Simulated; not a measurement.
System: rock-salt TiN. Method: PBE-D3(BJ) (plane waves, PAW).

Numerical settings: plane-wave cutoff 520 eV, 22×22×22 k mesh, Fermi–Dirac smearing 0.05 eV, no spin polarisation, scalar-relativistic PAW data made under PBE.

Cell (relaxed at this level):

TiN has the cubic space group Fm-3m (No. 225), the rock salt structure, Pearson symbol cF8. Lattice parameters: a = 4.206 Å, b = 4.206 Å, c = 4.206 Å, α = 90.00°, β = 90.00°, γ = 90.00°. Ti on 4a has 6 N at 2.103 Å (octahedral). N on 4b sees 6 Ti at 2.103 Å (octahedral). (Neighbours: up to the widest gap in distance over summed covalent radii, below 1.35, at either atom; cation-cation and far metal-metal contacts left out.)
(The calculation used a cell of 2 atoms; values per cell refer to that cell.)

Question: Predict the bulk modulus and pressure derivative B′ of the bulk modulus.

Answer: 
* **bulk modulus**: 295 GPa
* **pressure derivative B′ of the bulk modulus**: 4.2

The run finds no gap.

Measured, for comparison: bulk modulus 288 GPa (temperature not stated, not corrected to a static lattice; as tabulated in Krasnenko and Brik (2013), arXiv:1306.3139). Computed (rounded) less measured: bulk modulus +2 %. A static lattice is as a rule a little smaller and stiffer than an uncorrected measurement, which narrows the difference in the bulk modulus and would widen misses of the other sign.

Static lattice: no zero-point or thermal effects.

It cost very roughly 50 core-seconds of CPU time.
